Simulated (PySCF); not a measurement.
Level of theory: CAM-B3LYP-D3(BJ)/def2-TZVP (PySCF).

```python
import json, numpy as np
from pyscf import gto, dft
from fastk import lowrank_exchange
atoms = """
Cl    -0.853680     1.513857     0.000182
B      0.000000    -0.000018    -0.000357
Cl    -0.884193    -1.496244    -0.000242
Cl     1.737872    -0.017597     0.000416
"""
def scf(charge, spin, dm0=None):
    mol = gto.M(atom=atoms, basis='def2-tzvp', ecp={}, charge=charge, spin=spin, verbose=4, max_memory=5040)
    mf = dft.KS(mol, xc='cam-b3lyp').density_fit(auxbasis="def2-universal-jkfit")
    mf.disp = 'd3bj'
    mf.grids.level = 3
    mf.conv_tol = 1e-8
    mf.max_cycle = 60
    mf.kernel(dm0)
    if not mf.converged:
        mf = mf.newton().run(mf.mo_coeff, mf.mo_occ).undo_soscf()
    return mf
mf = scf(0, 0)
lowrank_exchange(mf)  # same exchange matrices as the stock routine, built faster for response steps
e, occ = np.ravel(mf.mo_energy), np.ravel(mf.mo_occ)
ev = 27.211386245988
occupied, empty = np.sort(e[occ > 0]) * ev, np.sort(e[occ == 0]) * ev
print("highest occupied levels (eV):", np.round(occupied[-6:], 3))
print("lowest empty levels (eV):", np.round(empty[:6], 3))
res = dict(converged=bool(mf.converged), energy=mf.e_tot, dispersion=float(mf.get_dispersion()) if mf.do_disp() else 0.0, nlc=bool(mf.do_nlc()), nao=mf.mol.nao, cycles=mf.cycles,
           occupied=occupied[-8:].tolist(), empty=empty[:8].tolist(), dipole=mf.dip_moment().tolist(), s2=float(mf.spin_square()[0]),
           mulliken=mf.mulliken_pop(verbose=3)[1].tolist(), meta_lowdin=mf.mulliken_meta(verbose=3)[1].tolist())
mf.grids = dft.gen_grid.Grids(mf.mol).set(level=1).build()  # coarser grid for the response steps
for singlet, n in ((True, 6), (False, 3)):
    td = mf.TDA(); td.singlet = singlet; td.nstates = n; td.conv_tol = 1e-4; td.kernel(); td.analyze(verbose=3)
    res["singlets" if singlet else "triplets"] = dict(e=(td.e * ev).tolist(), converged=np.ravel(td.converged).tolist(), f=td.oscillator_strength().tolist() if singlet else None)
dm = mf.make_rdm1()
res["vertical"] = []
for charge, spin in [(1, 1)]:
    ion = scf(charge, spin, np.array([dm / 2, dm / 2]) if dm.ndim == 2 else dm.sum(0))
    res["vertical"].append(dict(charge=charge, spin=spin, energy=ion.e_tot, converged=bool(ion.converged), s2=float(ion.spin_square()[0]), homo=float(np.ravel(ion.mo_energy)[np.ravel(ion.mo_occ) > 0].max() * ev)))
json.dump(res, open("result.json", "w"))
```

Output (fastk is a local helper that only speeds up exchange builds; the second block of atomic charges is the meta-Löwdin one):

```
nuclear repulsion = 230.054203736053
number of shells = 50
number of NR pGTOs = 235
number of NR cGTOs = 142
basis = def2-tzvp
ecp = {}

******** <class 'pyscf.df.df_jk.DFRKS'> ********
method = DFRKS
initial guess = minao
damping factor = 0
level_shift factor = 0
DIIS = <class 'pyscf.scf.diis.CDIIS'>
diis_start_cycle = 1
diis_space = 8
diis_damp = 0
SCF conv_tol = 1e-08
SCF conv_tol_grad = None
SCF max_cycles = 60
direct_scf = False
XC library pyscf.dft.libxc version 7.1.2
    S. Lehtola, C. Steigemann, M. J. T. Oliveira, and M. A. L. Marques,  SoftwareX 7, 1–5 (2018)
XC functionals = cam-b3lyp
    T. Yanai, D. P. Tew, and N. C. Handy,  Chem. Phys. Lett. 393, 51 (2004)
radial grids:
    Treutler-Ahlrichs [JCP 102, 346 (1995); DOI:10.1063/1.469408] (M4) radial grids

becke partition: Becke, JCP 88, 2547 (1988); DOI:10.1063/1.454033
grids dens level: 3
symmetrized grids: False
small_rho_cutoff = 0
Initial guess from minao.
tot grids = 70688
******** <class 'pyscf.df.df.DF'> ********
auxbasis = def2-universal-jkfit
Create RSH-DF object <pyscf.df.df.DF object at 0xf5041820990> for omega=0.33
******** <class 'pyscf.df.df.DF'> ********
auxbasis = auxmol.basis = def2-universal-jkfit
Calc dispersion correction with DFTD3.
Parameters: xc=cam-b3lyp, version=d3bj, atm=False
init E= -1406.14577202569
  HOMO = -0.376942705642612  LUMO = -0.0426196192330401  gap/eV = 9.09739
cycle= 1 E= -1405.59909631413  delta_E= 0.547  |g|= 0.406  |ddm|= 1.79
  HOMO = -0.378385033184671  LUMO = -0.0767621133393597  gap/eV = 8.20758
cycle= 2 E= -1405.58567841987  delta_E= 0.0134  |g|= 0.514  |ddm|= 0.636
  HOMO = -0.380284880954015  LUMO = -0.0190472879566244  gap/eV = 9.82978
cycle= 3 E= -1405.64923636983  delta_E= -0.0636  |g|= 0.024  |ddm|= 0.303
  HOMO = -0.385659566580056  LUMO = -0.0200651354789336  gap/eV = 9.94833
cycle= 4 E= -1405.64940186553  delta_E= -0.000165  |g|= 0.00942  |ddm|= 0.0329
  HOMO = -0.384042973314251  LUMO = -0.0184072702567875  gap/eV = 9.94945
cycle= 5 E= -1405.64942554483  delta_E= -2.37e-05  |g|= 0.00297  |ddm|= 0.0106
  HOMO = -0.384388683838424  LUMO = -0.0187210997346234  gap/eV = 9.95032
cycle= 6 E= -1405.64942745793  delta_E= -1.91e-06  |g|= 0.000195  |ddm|= 0.00308
  HOMO = -0.384398090322211  LUMO = -0.0187460659160976  gap/eV = 9.94990
cycle= 7 E= -1405.64942748325  delta_E= -2.53e-08  |g|= 3.13e-05  |ddm|= 0.000352
  HOMO = -0.384403042619219  LUMO = -0.0187461896094732  gap/eV = 9.95003
cycle= 8 E= -1405.64942748382  delta_E= -5.71e-10  |g|= 5.64e-06  |ddm|= 4.58e-05
  HOMO = -0.38440199061494  LUMO = -0.0187439894072909  gap/eV = 9.95006
Extra cycle  E= -1405.64942748383  delta_E= -1.23e-11  |g|= 3.46e-06  |ddm|= 7.85e-06
converged SCF energy = -1405.64942748383
highest occupied levels (eV): [-13.136 -11.4   -11.4   -11.216 -11.216 -10.46 ]
lowest empty levels (eV): [-0.51   1.827  2.721  3.751  3.751  4.138]
Calc dispersion correction with DFTD3.
Parameters: xc=cam-b3lyp, version=d3bj, atm=False
Dipole moment(X, Y, Z, Debye):  0.00009, -0.00017, -0.00056
 ** Mulliken atomic charges  **
charge of    0Cl =     -0.07594
charge of    1B =      0.22776
charge of    2Cl =     -0.07592
charge of    3Cl =     -0.07591
 ** Mulliken atomic charges  **
charge of    0Cl =     -0.03533
charge of    1B =      0.10593
charge of    2Cl =     -0.03530
charge of    3Cl =     -0.03531
tot grids = 24128

******** <class 'pyscf.tdscf.rks.TDA'> for <class 'pyscf.df.df_jk.DFRKS'> ********
nstates = 6 singlet
deg_eia_thresh = 1.000e-03
wfnsym = None
conv_tol = 0.0001
eigh lindep = 1e-12
eigh level_shift = 0
eigh max_cycle = 100

Excitation energies (eV)
[5.92357353 6.78691988 6.78697613 7.37566746 7.37579553 8.82979172]

** Singlet excitation energies and oscillator strengths **
Excited State   1:      5.92357 eV    209.31 nm  f=0.0000
Excited State   2:      6.78692 eV    182.68 nm  f=0.0000
Excited State   3:      6.78698 eV    182.68 nm  f=0.0000
Excited State   4:      7.37567 eV    168.10 nm  f=0.1587
Excited State   5:      7.37580 eV    168.10 nm  f=0.1587
Excited State   6:      8.82979 eV    140.42 nm  f=0.0000

******** <class 'pyscf.tdscf.rks.TDA'> for <class 'pyscf.df.df_jk.DFRKS'> ********
nstates = 3 triplet
deg_eia_thresh = 1.000e-03
wfnsym = None
conv_tol = 0.0001
eigh lindep = 1e-12
eigh level_shift = 0
eigh max_cycle = 100

Excitation energies (eV)
[5.73870928 6.25344265 6.25353215]

** Triplet excitation energies and oscillator strengths **
Excited State   1:      5.73871 eV    216.05 nm  f=0.0000
Excited State   2:      6.25344 eV    198.27 nm  f=0.0000
Excited State   3:      6.25353 eV    198.26 nm  f=0.0000

nuclear repulsion = 230.054203736053
number of shells = 50
number of NR pGTOs = 235
number of NR cGTOs = 142
basis = def2-tzvp
ecp = {}

******** <class 'pyscf.df.df_jk.DFUKS'> ********
method = DFUKS
initial guess = minao
damping factor = 0
level_shift factor = 0
DIIS = <class 'pyscf.scf.diis.CDIIS'>
diis_start_cycle = 1
diis_space = 8
diis_damp = 0
SCF conv_tol = 1e-08
SCF conv_tol_grad = None
SCF max_cycles = 60
direct_scf = False
number electrons alpha = 28  beta = 27
XC library pyscf.dft.libxc version 7.1.2
    S. Lehtola, C. Steigemann, M. J. T. Oliveira, and M. A. L. Marques,  SoftwareX 7, 1–5 (2018)
XC functionals = cam-b3lyp
    T. Yanai, D. P. Tew, and N. C. Handy,  Chem. Phys. Lett. 393, 51 (2004)
radial grids:
    Treutler-Ahlrichs [JCP 102, 346 (1995); DOI:10.1063/1.469408] (M4) radial grids

becke partition: Becke, JCP 88, 2547 (1988); DOI:10.1063/1.454033
grids dens level: 3
symmetrized grids: False
small_rho_cutoff = 0
tot grids = 70688
******** <class 'pyscf.df.df.DF'> ********
auxbasis = def2-universal-jkfit
Create RSH-DF object <pyscf.df.df.DF object at 0xf50149a2210> for omega=0.33
******** <class 'pyscf.df.df.DF'> ********
auxbasis = auxmol.basis = def2-universal-jkfit
Calc dispersion correction with DFTD3.
Parameters: xc=cam-b3lyp, version=d3bj, atm=False
init E= -1405.64942748383
  alpha nocc = 28  HOMO = -0.384402565318187  LUMO = -0.0187452881692849
  beta  nocc = 27  HOMO = -0.412175460293516  LUMO = -0.384402565318194

WARN: HOMO -0.384402565318187 >= LUMO -0.384402565318194

cycle= 1 E= -1405.20147011415  delta_E= 0.448  |g|= 0.185  |ddm|= 0.616
  alpha nocc = 28  HOMO = -0.682944898620618  LUMO = -0.276555538346088
  beta  nocc = 27  HOMO = -0.663160480991888  LUMO = -0.511854748251437
  HOMO = -0.663160480992  LUMO = -0.511854748251  gap/eV = 4.11724
cycle= 2 E= -1405.21932794618  delta_E= -0.0179  |g|= 0.119  |ddm|= 0.359
  alpha nocc = 28  HOMO = -0.649997306816118  LUMO = -0.247519217427097
  beta  nocc = 27  HOMO = -0.627403933123251  LUMO = -0.475173579123332
  HOMO = -0.627403933123  LUMO = -0.475173579123  gap/eV = 4.14240
cycle= 3 E= -1405.22376752689  delta_E= -0.00444  |g|= 0.0127  |ddm|= 0.096
  alpha nocc = 28  HOMO = -0.645979056987034  LUMO = -0.244868706272698
  beta  nocc = 27  HOMO = -0.621485419440836  LUMO = -0.468017702866561
  HOMO = -0.621485419441  LUMO = -0.468017702867  gap/eV = 4.17607
cycle= 4 E= -1405.22385699014  delta_E= -8.95e-05  |g|= 0.00729  |ddm|= 0.0212
  alpha nocc = 28  HOMO = -0.646120154036976  LUMO = -0.243028542916473
  beta  nocc = 27  HOMO = -0.620633980551499  LUMO = -0.467146354981491
  HOMO = -0.620633980551  LUMO = -0.467146354981  gap/eV = 4.17661
cycle= 5 E= -1405.22388233654  delta_E= -2.53e-05  |g|= 0.00391  |ddm|= 0.0067
  alpha nocc = 28  HOMO = -0.646618091993993  LUMO = -0.243901431709251
  beta  nocc = 27  HOMO = -0.620759927511556  LUMO = -0.467019507162082
  HOMO = -0.620759927512  LUMO = -0.467019507162  gap/eV = 4.18349
cycle= 6 E= -1405.22389192968  delta_E= -9.59e-06  |g|= 0.000386  |ddm|= 0.00321
  alpha nocc = 28  HOMO = -0.646760547515305  LUMO = -0.243963339333749
  beta  nocc = 27  HOMO = -0.620775579918896  LUMO = -0.466998694149343
  HOMO = -0.620775579919  LUMO = -0.466998694149  gap/eV = 4.18448
cycle= 7 E= -1405.22389217105  delta_E= -2.41e-07  |g|= 7.48e-05  |ddm|= 0.000754
  alpha nocc = 28  HOMO = -0.646766836040833  LUMO = -0.243972031350026
  beta  nocc = 27  HOMO = -0.620778384547343  LUMO = -0.466999637578333
  HOMO = -0.620778384547  LUMO = -0.466999637578  gap/eV = 4.18453
cycle= 8 E= -1405.22389217982  delta_E= -8.77e-09  |g|= 4.31e-05  |ddm|= 0.000146
  alpha nocc = 28  HOMO = -0.646764910357816  LUMO = -0.243971383650599
  beta  nocc = 27  HOMO = -0.620776289287729  LUMO = -0.466998286440802
  HOMO = -0.620776289288  LUMO = -0.466998286441  gap/eV = 4.18451
Extra cycle  E= -1405.22389217951  delta_E= 3.08e-10  |g|= 5.74e-05  |ddm|= 8.21e-05
converged SCF energy = -1405.22389217951  <S^2> = 0.75654947  2S+1 = 2.0065388
```

Cost: around 70 core-seconds (rough).
